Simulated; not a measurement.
# BH3 (singlet): correlated methods under varied settings at distance B1–H2 = 1.090 Å

Aim: run BH3 (singlet) at one geometry under a spread of methods and options, and see what each costs and gives.

Method: the settings change from run to run; program: unnamed code, Gaussian basis.

18 further runs of the same task are left out: 4 for a known fault of the program, 10 that didn't finish, 4 set aside as unsound or not needed.

**1. What is computed**

The geometry derives from a PBE0/def2-TZVP stationary point (not a proven minimum). One bond is set to the value named and the two fragments are kept rigid.

4 atoms, charge 0, spin multiplicity 1.

Atoms are counted from 1 here; the program's logs count them from 0.

Bond lengths: B1–H2 1.090 Å, B1–H3 1.193 Å, B1–H4 1.193 Å. Angles: H2–B1–H3 120.0°, H2–B1–H4 120.0°, H3–B1–H4 120.0°.

**2. CCSDTQ on RHF/STO-3G**

The input, in.yaml:

```yaml
crystal:
  periodic: [false, false, false]
  atoms:
    - {symbol: B, position_ang: [0.007537, 0.000092, -0.000002]}
    - {symbol: H, position_ang: [1.097456, 0.013384, -0.000237]}
    - {symbol: H, position_ang: [-0.601756, 1.026305, -0.002839]}
    - {symbol: H, position_ang: [-0.576546, -1.040676, 0.003093]}
basis:
  gaussian: {orbitals: STO-3G}
magnetization: {spin_polarized: false}
correlation: {method: ccsdtq, electrons: valence}
output: {forces: true}
```

Command:

```bash
$ dft run in.yaml --threads 1 --pin off --events-out ev --progress --plain --max-ram 2393MiB
```

Output, shortened:

```text
Functional definition: HF
  name "HF"
  cite "Fock, Z. Phys. 61, 126 (1930) doi:10.1007/BF01340294"
  parent pbe
[...]
108 factors; integrals over basis functions are off by at most 3.5e-8 eV
[...]
mean field -709.28175884 eV, -26.0656238691 hartree, gradient 4.3e-7 eV, S^2 0.000000; 1 other end points of the search recorded, 0 dependent functions left out
1 core orbitals not correlated: weight in the atoms' cores, before any rotation towards them, 1.000 or more for the frozen orbitals, at most 0.000 for the correlated occupied ones
reference -709.28175884 eV, -26.0656238691 hartree; 3, 3 occupied and 4, 4 virtual orbitals, 108 factors
second order -0.94068946 eV of doubles, -0.00000000 eV of singles
cycle   1  -1.22306005 eV  change   -2.8e-1 eV  update   3.8e-2
[...]
cycle  10  -1.37120750 eV  change   -6.2e-7 eV  update   9.5e-8
[...]
Total energy: -710.65296634 eV, -26.1160148153 hartree
Atom 0 at     0.007537     0.000092    -0.000002 Å, force    -3.883638    -0.047364     0.000838 eV/Å
Atom 1 at     1.097456     0.013384    -0.000237 Å, force     3.638759     0.044378    -0.000785 eV/Å
Atom 2 at    -0.601756     1.026305    -0.002839 Å, force     0.126119    -0.300202     0.000839 eV/Å
Atom 3 at    -0.576546    -1.040676     0.003093 Å, force     0.118760     0.303188    -0.000892 eV/Å
Dipole moment:     0.005356     0.000065    -0.000001 e Å
```

Wall time 0.3 s (1 thread of Intel Xeon 6975P-C, shared host).

From the report: correlation -1.3712 eV; T1 0.002; largest double amplitude 0.06.

**3. CCSDT on RHF/cc-pVDZ**

Changes to in.yaml since step 2:

```diff
@@ -8,5 +8,4 @@
 basis:
-  gaussian: {orbitals: STO-3G}
+  gaussian: {orbitals: cc-pVDZ}
 magnetization: {spin_polarized: false}
-correlation: {method: ccsdtq, electrons: valence}
-output: {forces: true}
+correlation: {method: ccsdt, electrons: valence}
```

Launched as before.

Output, shortened:

```text
Functional definition: HF
  name "HF"
  cite "Fock, Z. Phys. 61, 126 (1930) doi:10.1007/BF01340294"
  parent pbe
[...]
523 factors; integrals over basis functions are off by at most 2.3e-7 eV
[...]
mean field -717.94981703 eV, -26.3841691320 hartree, gradient 2.4e-6 eV, S^2 0.000000; 0 other end points of the search recorded, 0 dependent functions left out
1 core orbitals not correlated: weight in the atoms' cores, before any rotation towards them, 1.000 or more for the frozen orbitals, at most 0.000 for the correlated occupied ones
reference -717.94981703 eV, -26.3841691320 hartree; 3, 3 occupied and 25, 25 virtual orbitals, 523 factors
second order -2.49068644 eV of doubles, -0.00000000 eV of singles
cycle   1  -2.97945339 eV  change   -4.9e-1 eV  update   4.5e-2
[...]
cycle  10  -3.18576090 eV  change   -4.0e-7 eV  update   4.1e-7
Total energy: -721.13557793 eV, -26.5012436859 hartree
```

Run time: 0.3 s. Hardware: 1 thread of Intel Xeon 6975P-C, shared host.

From the report: correlation -3.1858 eV; T1 0.005; largest double amplitude 0.05.

**4. CISDT/6-31G***

Changes to in.yaml since step 3:

```diff
@@ -8,4 +8,4 @@
 basis:
-  gaussian: {orbitals: cc-pVDZ}
-magnetization: {spin_polarized: false}
-correlation: {method: ccsdt, electrons: valence}
+  gaussian: {orbitals: "6-31G*"}
+correlation: {active_space: {ras: {orbitals: [3, 0, 17], electrons: 6, max_holes: 3, max_particles: 3}, fixed_orbitals: true}}
+output: {forces: true}
```

Launched as before.

Output, shortened:

```text
Functional definition: HF
  name "HF"
  cite "Fock, Z. Phys. 61, 126 (1930) doi:10.1007/BF01340294"
  parent pbe
[...]
235 factors; integrals over basis functions are off by at most 6.4e-4 eV
[...]
mean field -717.95838170 eV, -26.3844838780 hartree, gradient 2.5e-6 eV, S^2 0.000000; 0 other end points of the search recorded, 0 dependent functions left out
reference -717.95838170 eV, -26.3844838780 hartree; 4, 4 occupied and 17, 17 virtual orbitals, 235 factors
state -720.46137688 eV, -26.4764672541 hartree
[...]
Total energy: -720.46137688 eV, -26.4764672541 hartree
Atom 0 at     0.007537     0.000092    -0.000002 Å, force    -3.283712    -0.040048     0.000709 eV/Å
Atom 1 at     1.097456     0.013384    -0.000237 Å, force     3.458505     0.042179    -0.000746 eV/Å
Atom 2 at    -0.601756     1.026305    -0.002839 Å, force    -0.087849     0.036023    -0.000088 eV/Å
Atom 3 at    -0.576546    -1.040676     0.003093 Å, force    -0.086944    -0.038155     0.000125 eV/Å
Dipole moment:     0.025953     0.000317    -0.000006 e Å
```

It took 0.39 s on 1 thread of Intel Xeon 6975P-C, shared host.

From the report: 13,162 determinants.

**5. CASSCF(4,6)/cc-pVDZ**

Changes to in.yaml since step 4:

```diff
@@ -8,4 +8,4 @@
 basis:
-  gaussian: {orbitals: "6-31G*"}
-correlation: {active_space: {ras: {orbitals: [3, 0, 17], electrons: 6, max_holes: 3, max_particles: 3}, fixed_orbitals: true}}
+  gaussian: {orbitals: cc-pVDZ}
+correlation: {active_space: {window: {electrons: 4, orbitals: 6}}}
 output: {forces: true}
```

The command is unchanged.

Output, shortened:

```text
Functional definition: HF
  name "HF"
  cite "Fock, Z. Phys. 61, 126 (1930) doi:10.1007/BF01340294"
  parent pbe
[...]
259 factors; integrals over basis functions are off by at most 1.1e-3 eV
[...]
mean field -717.94981404 eV, -26.3841690221 hartree, gradient 2.4e-6 eV, S^2 0.000000; 0 other end points of the search recorded, 0 dependent functions left out
reference -717.94981404 eV, -26.3841690221 hartree; 4, 4 occupied and 25, 25 virtual orbitals, 259 factors
state -719.08440364 eV, -26.4258644209 hartree
[...]
Total energy: -719.08440364 eV, -26.4258644209 hartree
Atom 0 at     0.007537     0.000092    -0.000002 Å, force    -3.014234    -0.036761     0.000651 eV/Å
Atom 1 at     1.097456     0.013384    -0.000237 Å, force     3.653143     0.044553    -0.000788 eV/Å
Atom 2 at    -0.601756     1.026305    -0.002839 Å, force    -0.324630     0.420460    -0.001149 eV/Å
Atom 3 at    -0.576546    -1.040676     0.003093 Å, force    -0.314279    -0.428252     0.001287 eV/Å
Dipole moment:     0.020428     0.000249    -0.000004 e Å
```

Wall time 0.96 s (1 thread of Intel Xeon 6975P-C, shared host).

From the report: 225 determinants; active occupations 1.98, 1.98, 0.02, 0.01, 0.01, 0.01.

**6. CCSD(T)/def2-SVPD**

Changes to in.yaml since step 5:

```diff
@@ -8,4 +8,6 @@
 basis:
-  gaussian: {orbitals: cc-pVDZ}
-correlation: {active_space: {window: {electrons: 4, orbitals: 6}}}
+  gaussian: {orbitals: def2-SVPD, fitting: {mean_field: def2-universal-jkfit}}
+magnetization: {spin_polarized: true, initial_magnetization: 0}
+hamiltonian: {xc: {name: r2SCAN}}
+correlation: {method: ccsd_t, electrons: outside_noble_gas}
 output: {forces: true}
```

Launched as before.

Output, shortened:

```text
Functional definition: r2SCAN
  name "r2SCAN"
  cite "Furness, Kaplan, Ning, Perdew & Sun, J. Phys. Chem. Lett. 11, 8208 (2020) doi:10.1021/acs.jpclett.0c02405"
  cite "Furness, Kaplan, Ning, Perdew & Sun, J. Phys. Chem. Lett. 11, 9248 (2020) doi:10.1021/acs.jpclett.0c03077"
  parent r2scan
[...]
129 factors; integrals over basis functions are off by at most 2.6e-1 eV
[...]
mean field -722.41403824 eV, -26.5482262354 hartree, gradient 7.6e-7 eV, S^2 0.000000; 0 other end points of the search recorded, 0 dependent functions left out
1 core orbitals not correlated: weight in the atoms' cores, before any rotation towards them, 1.000 or more for the frozen orbitals, at most 0.000 for the correlated occupied ones
reference -717.32154581 eV, -26.3610805905 hartree; 3, 3 occupied and 40, 40 virtual orbitals, 129 factors
second order -2.64931831 eV of doubles, -0.06324888 eV of singles
cycle   1  -3.17991084 eV  change   -4.7e-1 eV  update   4.1e-2
[...]
cycle   9  -3.32641343 eV  change    8.4e-7 eV  update   5.2e-7
perturbative correction -0.04882831 eV, -0.0017944074 hartree
[...]
Total energy: -720.69678755 eV, -26.4851184365 hartree
Atom 0 at     0.007537     0.000092    -0.000002 Å, force    -3.324452    -0.040545     0.000717 eV/Å
Atom 1 at     1.097456     0.013384    -0.000237 Å, force     3.656893     0.044599    -0.000789 eV/Å
Atom 2 at    -0.601756     1.026305    -0.002839 Å, force    -0.168441     0.180001    -0.000487 eV/Å
Atom 3 at    -0.576546    -1.040676     0.003093 Å, force    -0.164000    -0.184056     0.000558 eV/Å
Dipole moment:     0.025918     0.000316    -0.000006 e Å
```

It took 1.5 s on 1 thread of Intel Xeon 6975P-C, shared host.

From the report: ⟨S²⟩ of the determinant 0.000 (pure singlet: 0.00); correlation -3.3752 eV; T1 0.011; largest double amplitude 0.04. The orbitals are Kohn-Sham ones, so correlation energy and T1 don't compare with those on Hartree-Fock orbitals.

**7. CASCI(2,3)/def2-mTZVP**

The input, in.yaml:

```yaml
crystal:
  periodic: [false, false, false]
  atoms:
    - {symbol: B, position_ang: [0.007537, 0.000092, -0.000002]}
    - {symbol: H, position_ang: [1.097456, 0.013384, -0.000237]}
    - {symbol: H, position_ang: [-0.601756, 1.026305, -0.002839]}
    - {symbol: H, position_ang: [-0.576546, -1.040676, 0.003093]}
basis:
  gaussian: {orbitals: def2-mTZVP}
correlation: {active_space: {window: {electrons: 2, orbitals: 3}, fixed_orbitals: true}}
```

Launched as before.

Output:

```text
Functional definition: HF
  name "HF"
  cite "Fock, Z. Phys. 61, 126 (1930) doi:10.1007/BF01340294"
  parent pbe
  exchange = exact_x
  correlation = 0
284 factors; integrals over basis functions are off by at most 1.1e-3 eV
mean field evaluation 1: about -717.7276 eV, gradient 9.7e0 eV
mean field evaluation 2: about -717.7234 eV, gradient 9.7e0 eV
mean field evaluation 4: about -718.1174 eV, gradient 1.8e-1 eV
mean field evaluation 8: about -718.1174 eV, gradient 1.0e-5 eV
mean field -718.11744680 eV, -26.3903294125 hartree, gradient 1.0e-5 eV, S^2 0.000000; 0 other end points of the search recorded, 0 dependent functions left out
reference -718.11744680 eV, -26.3903294125 hartree; 4, 4 occupied and 24, 24 virtual orbitals, 284 factors
state -718.12198581 eV, -26.3904962180 hartree
Total energy: -718.12198581 eV, -26.3904962180 hartree
```

Wall time 0.09 s (1 thread of Intel Xeon 6975P-C, shared host).

From the report: 3 determinants; active occupations 2.00, 0.00, 0.00.

**8. BCCD(T) on UHF/aug-cc-pVDZ**

Changes to in.yaml since step 7:

```diff
@@ -8,3 +8,5 @@
 basis:
-  gaussian: {orbitals: def2-mTZVP}
-correlation: {active_space: {window: {electrons: 2, orbitals: 3}, fixed_orbitals: true}}
+  gaussian: {orbitals: aug-cc-pVDZ}
+magnetization: {spin_polarized: true, initial_magnetization: 0}
+correlation: {method: bccd_t, electrons: all}
+output: {forces: true}
```

The command is unchanged.

Output, shortened:

```text
Functional definition: HF
  name "HF"
  cite "Fock, Z. Phys. 61, 126 (1930) doi:10.1007/BF01340294"
  parent pbe
[...]
479 factors; integrals over basis functions are off by at most 8.0e-4 eV
[...]
mean field -717.97198835 eV, -26.3849839131 hartree, gradient 1.0e-6 eV, S^2 0.000000; 0 other end points of the search recorded, 0 dependent functions left out
reference -717.97198835 eV, -26.3849839131 hartree; 4, 4 occupied and 46, 46 virtual orbitals, 479 factors
second order -2.64517697 eV of doubles, -0.00000000 eV of singles
cycle   1  -3.13469299 eV  change   -4.9e-1 eV  update   4.3e-2
[...]
cycle   9  -3.29040424 eV  change    8.6e-7 eV  update   1.1e-6
perturbative correction -0.04814365 eV, -0.0017692464 hartree
[...]
Total energy: -721.31053624 eV, -26.5076732849 hartree
Atom 0 at     0.007537     0.000092    -0.000002 Å, force    -3.276433    -0.039959     0.000707 eV/Å
Atom 1 at     1.097456     0.013384    -0.000237 Å, force     3.678101     0.044858    -0.000794 eV/Å
Atom 2 at    -0.601756     1.026305    -0.002839 Å, force    -0.203741     0.235900    -0.000641 eV/Å
Atom 3 at    -0.576546    -1.040676     0.003093 Å, force    -0.197927    -0.240798     0.000727 eV/Å
Dipole moment:     0.026612     0.000325    -0.000006 e Å
```

Wall time 2.7 s (1 thread of Intel Xeon 6975P-C, shared host); peak memory 0.29 GiB.

From the report: ⟨S²⟩ of the determinant 0.000 (pure singlet: 0.00); correlation -3.3385 eV; largest double amplitude 0.03.

**9. BCCD on RHF/def2-SVPD**

Changes to in.yaml since step 8:

```diff
@@ -8,5 +8,4 @@
 basis:
-  gaussian: {orbitals: aug-cc-pVDZ}
-magnetization: {spin_polarized: true, initial_magnetization: 0}
-correlation: {method: bccd_t, electrons: all}
-output: {forces: true}
+  gaussian: {orbitals: def2-SVPD}
+magnetization: {spin_polarized: false}
+correlation: {method: bccd, electrons: outside_noble_gas}
```

Launched as before.

Output, shortened:

```text
Functional definition: HF
  name "HF"
  cite "Fock, Z. Phys. 61, 126 (1930) doi:10.1007/BF01340294"
  parent pbe
[...]
436 factors; integrals over basis functions are off by at most 1.4e-3 eV
[...]
mean field -717.41369434 eV, -26.3644669865 hartree, gradient 5.7e-7 eV, S^2 0.000000; 0 other end points of the search recorded, 0 dependent functions left out
1 core orbitals not correlated: weight in the atoms' cores, before any rotation towards them, 1.000 or more for the frozen orbitals, at most 0.000 for the correlated occupied ones
reference -717.41369434 eV, -26.3644669865 hartree; 3, 3 occupied and 40, 40 virtual orbitals, 436 factors
second order -2.60960563 eV of doubles, -0.00000000 eV of singles
cycle   1  -3.09438208 eV  change   -4.8e-1 eV  update   4.2e-2
[...]
cycle   8  -3.24715473 eV  change   -1.3e-6 eV  update   3.1e-6
Total energy: -720.66084907 eV, -26.4837977219 hartree
```

Wall time 0.27 s (1 thread of Intel Xeon 6975P-C, shared host).

From the report: correlation -3.2472 eV; largest double amplitude 0.04.

**10. CCSDT on RHF/def2-SVPD**

Changes to in.yaml since step 9:

```diff
@@ -10,2 +10,4 @@
 magnetization: {spin_polarized: false}
-correlation: {method: bccd, electrons: outside_noble_gas}
+correlation: {method: ccsdt, electrons: outside_noble_gas, diis_vectors: 2}
+scf: {lower_state_search: full}
+output: {forces: true}
```

The command is unchanged.

Output, shortened:

```text
Functional definition: HF
  name "HF"
  cite "Fock, Z. Phys. 61, 126 (1930) doi:10.1007/BF01340294"
  parent pbe
[...]
733 factors; integrals over basis functions are off by at most 2.3e-7 eV
[...]
mean field -717.41369453 eV, -26.3644669933 hartree, gradient 5.5e-7 eV, S^2 0.000000; 0 other end points of the search recorded, 0 dependent functions left out
1 core orbitals not correlated: weight in the atoms' cores, before any rotation towards them, 1.000 or more for the frozen orbitals, at most 0.000 for the correlated occupied ones
reference -717.41369453 eV, -26.3644669933 hartree; 3, 3 occupied and 40, 40 virtual orbitals, 733 factors
second order -2.60961478 eV of doubles, -0.00000000 eV of singles
cycle   1  -3.09260725 eV  change   -4.8e-1 eV  update   4.5e-2
[...]
cycle  14  -3.30424895 eV  change   -9.9e-8 eV  update   3.8e-7
[...]
Total energy: -720.71794347 eV, -26.4858959024 hartree
Atom 0 at     0.007537     0.000092    -0.000002 Å, force    -3.324576    -0.040546     0.000718 eV/Å
Atom 1 at     1.097456     0.013384    -0.000237 Å, force     3.660359     0.044641    -0.000790 eV/Å
Atom 2 at    -0.601756     1.026305    -0.002839 Å, force    -0.170146     0.182817    -0.000494 eV/Å
Atom 3 at    -0.576546    -1.040676     0.003093 Å, force    -0.165637    -0.186912     0.000567 eV/Å
Dipole moment:     0.025886     0.000316    -0.000006 e Å
```

It took 4 s on 1 thread of Intel Xeon 6975P-C, shared host.

From the report: correlation -3.3042 eV; T1 0.005; largest double amplitude 0.05.

**11. The runs in one table**

Where basis and cores are those of an earlier FCI/cc-pVDZ run (-721.1367 eV), and the state is the same kind, the miss against it is given.

```
                                 level         correlated  functions  energy (eV)  from FCI (meV)    time
                  CCSDTQ on RHF/STO-3G            valence          8    -710.6530                   0.3 s
                  CCSDT on RHF/cc-pVDZ            valence         29    -721.1356             1.1   0.3 s
                          CISDT/6-31G*            valence         21    -720.4614                  0.39 s
                   CASSCF(4,6)/cc-pVDZ                            29    -719.0844          2052.3  0.96 s
CCSD(T)/def2-SVPD (on r2SCAN orbitals)  outside noble gas         44    -720.6968                   1.5 s
                 CASCI(2,3)/def2-mTZVP                            28    -718.1220                  0.09 s
            BCCD(T) on UHF/aug-cc-pVDZ                all         50    -721.3105                   2.7 s
                 BCCD on RHF/def2-SVPD  outside noble gas         44    -720.6608                  0.27 s
                CCSDT on RHF/def2-SVPD  outside noble gas         44    -720.7179                     4 s
```

**12. Results**

| quantity | value |
| --- | --- |
| runs | 9 |
| quickest | CASCI(2,3)/def2-mTZVP, 0.09 s |
| slowest | CCSDT on RHF/def2-SVPD, 4 s |

Total energies in different bases, with other cores or another treatment of relativity can't be set against each other. CCSDT on RHF/def2-SVPD took 44 times as long as CASCI(2,3)/def2-mTZVP; the jobs differ in more than the method. Hartree-Fock, CASSCF and CASCI lack dynamic correlation by design.
